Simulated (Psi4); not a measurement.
# CHFO (formyl fluoride) at revPBE/def2-TZVPP

What is the vertical ionisation energy of CHFO (formyl fluoride) at revPBE/def2-TZVPP? 

Program for the calculation: Psi4 1.11.

1 further run of the same task is left out (set aside as unsound or not needed).

**The experiment to reproduce.**

From NIST CCCBDB, for the gas: dipole moment 2.02 D.

The runs below are set against these values where they give the same quantity.

## (1) The molecule

CHFO: 4 atoms, total charge 0, spin state singlet. SMILES: `O=CF`. Geometry: relaxed at PBE0-D4/def2-TZVP.

Bond lengths: O1–C2 1.174 Å, C2–F3 1.336 Å, C2–H4 1.097 Å. Angles: O1–C2–F3 122.9°, O1–C2–H4 127.8°, F3–C2–H4 109.3°.

## (2) Energy and forces at revPBE/def2-TZVPP

job.dat

```
memory 2.2 GB

molecule system {
  0 1
  O
  C 1 R2
  F 2 R3 1 A3
  H 2 R4 1 A4 3 D4

  R2 = 1.173986
  R3 = 1.335797
  A3 = 122.88018
  R4 = 1.097018
  A4 = 127.78898
  D4 = 179.99978
  symmetry c1
}

set {
  basis                def2-TZVPP
  reference            rks
  puream               true
  e_convergence        1e-09
  d_convergence        1e-08
  scf_type             pk
  dft_radial_points    99
  dft_spherical_points 590
}

energy_value, wavefunction = gradient('revpbe', return_wfn=True)
```

Launch:

```
$ psi4 -i job.dat -o job.out -n 1
```

job.out, cut to the lines that bear on the results:

```text
[...]
  Running in c1 symmetry.
[...]
  Nuclear repulsion =   67.665483232900357
[...]
  Multiplicity = 1
[...]
  Nalpha       = 12
  Nbeta        = 12
[...]
    Number of basis functions: 107
[...]
   @RKS iter   1:  -213.64203235792144   -1.67878e-01   6.19694e-03 ADIIS/DIIS
[...]
   @RKS iter  11:  -213.80229065577794   -7.78755e-12   4.61071e-09 DIIS
[...]
    Orbital Energies [Eh]
    ---------------------
    Doubly Occupied:
       1A    -24.310158     2A    -18.795405     3A    -10.057895
       4A     -1.166706     5A     -1.006764     6A     -0.603994
       7A     -0.515148     8A     -0.456462     9A     -0.445424
      10A     -0.363177    11A     -0.351576    12A     -0.283261
[...]
  @RKS Final Energy:  -213.80229065577794
   => Energetics <=
    Nuclear Repulsion Energy =             67.6654832329003568
    One-Electron Energy =                -428.3927300847079778
    Two-Electron Energy =                 171.6918753987281434
    DFT Exchange-Correlation Energy =     -24.7669192026984319
    Empirical Dispersion Energy =           0.0000000000000000
    VV10 Nonlocal Energy =                  0.0000000000000000
    Total Energy =                       -213.8022906557779379
[...]
 Multipole Moments:
 ------------------------------------------------------------------------------------
     Multipole            Electronic (a.u.)      Nuclear  (a.u.)        Total (a.u.)
 ------------------------------------------------------------------------------------
 L = 1.  Multiply by 2.5417464519 to convert [e a0] to [Debye]
 Dipole X            :         -0.0000024            0.0000031            0.0000007
 Dipole Y            :         -1.4333538            1.8705401            0.4371863
 Dipole Z            :          0.6790575           -0.0596724            0.6193851
 Magnitude           :                                                    0.7581357
[...]
  -Total Gradient:
     Atom            X                  Y                   Z
    ------   -----------------  -----------------  -----------------
       1        0.000000146665    -0.001573046495     0.032982395546
       2       -0.000000375673    -0.012639409379    -0.015119185588
       3        0.000000107694     0.018808213807    -0.014024723085
       4        0.000000121396    -0.004611549534    -0.003837417312
[...]
```

Run time: 13 s. Hardware: 1 thread of Intel Xeon 6975P-C (Granite Rapids), shared host; peak memory 0.77 GiB.

## (3) The doublet cation at the same level

input.inp

```
memory 2.2 GB

molecule {
  1 2
  O
  C 1 R2
  F 2 R3 1 A3
  H 2 R4 1 A4 3 D4

  R2 = 1.173986
  R3 = 1.335797
  A3 = 122.88018
  R4 = 1.097018
  A4 = 127.78898
  D4 = 179.99978
  symmetry c1
}

set {
  reference            uks
  puream               true
  e_convergence        1e-09
  d_convergence        1e-08
  scf_type             pk
  dft_radial_points    99
  dft_spherical_points 590
  maxiter              100
}

E, wfn = gradient('revpbe/def2-TZVPP', return_wfn=True)
oeprop(wfn, 'WIBERG_LOWDIN_INDICES', 'MULLIKEN_CHARGES', 'QUADRUPOLE', title='REVPBE')
print_variables()
```

Launch:

```
$ psi4 -i input.inp -o input.out -n 1
```

input.out, cut to the lines that bear on the results:

```text
[...]
  Running in c1 symmetry.
[...]
  Nuclear repulsion =   67.665483232900357
[...]
  Multiplicity = 2
[...]
  Nalpha       = 12
  Nbeta        = 11
[...]
    Number of basis functions: 107
[...]
   @UKS iter   1:  -213.31072654670396    1.63428e-01   2.94601e-03 ADIIS/DIIS
[...]
   @UKS iter  13:  -213.34930559552646   -2.64322e-12   6.05049e-09 DIIS
[...]
   @S^2 Observed:                7.541735954E-01
[...]
  @UKS Final Energy:  -213.34930559552646
   => Energetics <=
    Nuclear Repulsion Energy =             67.6654832329003568
    One-Electron Energy =                -419.7739012619721279
    Two-Electron Energy =                 163.1381542435560732
    DFT Exchange-Correlation Energy =     -24.3790418100107331
    Empirical Dispersion Energy =           0.0000000000000000
    VV10 Nonlocal Energy =                  0.0000000000000000
    Total Energy =                       -213.3493055955264595
[...]
  -Total Gradient:
     Atom            X                  Y                   Z
    ------   -----------------  -----------------  -----------------
       1        0.000000102628    -0.007963478881     0.078894778037
       2       -0.000000269669     0.052076175796    -0.096635557845
       3        0.000000111342    -0.021197874484     0.018503519788
       4        0.000000055778    -0.022930862527    -0.000761454561
[...]
 Multipole Moments:
 ------------------------------------------------------------------------------------
     Multipole            Electronic (a.u.)      Nuclear  (a.u.)        Total (a.u.)
 ------------------------------------------------------------------------------------
 L = 1.  Multiply by 2.5417464519 to convert [e a0] to [Debye]
 Dipole X            :         -0.0000020            0.0000031            0.0000012
 Dipole Y            :         -0.8179989            1.8705401            1.0525412
 Dipole Z            :          0.2483909           -0.0596724            0.1887185
 Magnitude           :                                                    1.0693258
 L = 2.  Multiply by 1.3450342976 to convert [e a0^2] to [Debye ang]
 Quadrupole XX       :         -9.9457777            0.0000000           -9.9457777
 Quadrupole XY       :         -0.0000107            0.0000151            0.0000045
[...]
```

Run time: 18 s. Hardware: 1 thread of Intel Xeon 6975P-C (Granite Rapids), shared host; peak memory 0.77 GiB.

## (4) Summary of results

Level: revPBE/def2-TZVPP.

| quantity | value |
| --- | --- |
| singlet CHFO: total energy | -213.80229 Eh |
| singlet CHFO: dipole moment | 1.93 D |
| singlet CHFO: HOMO energy | -7.71 eV |
| singlet CHFO: LUMO energy | -1.98 eV |
| singlet CHFO: HOMO–LUMO gap | 5.73 eV |
| singlet CHFO: largest force on an atom | 1.698 eV/Å |
| doublet cation: total energy | -213.34931 Eh |
| doublet cation: HOMO energy (highest over α and β) | -18.49 eV |
| doublet cation: LUMO energy (lowest over α and β) | -16.89 eV |
| doublet cation: ⟨S²⟩ | 0.754 |
| doublet cation: largest force on an atom | 5.645 eV/Å |
| vertical ionisation energy (to the doublet cation) | 12.326 eV |

In words: The vertical ionisation energy comes to 12.33 eV (284 kcal/mol). The largest force (singlet CHFO) is 1.70 eV/Å: the shape isn't a stationary point for this species at this level. −ε(HOMO) before ionisation, 7.71 eV, is 4.62 eV below this ionisation energy. At revPBE/def2-TZVPP: Experiment gives 2.02 D for the dipole moment (NIST CCCBDB), so the computed value is 0.09 D (5 %) too low.
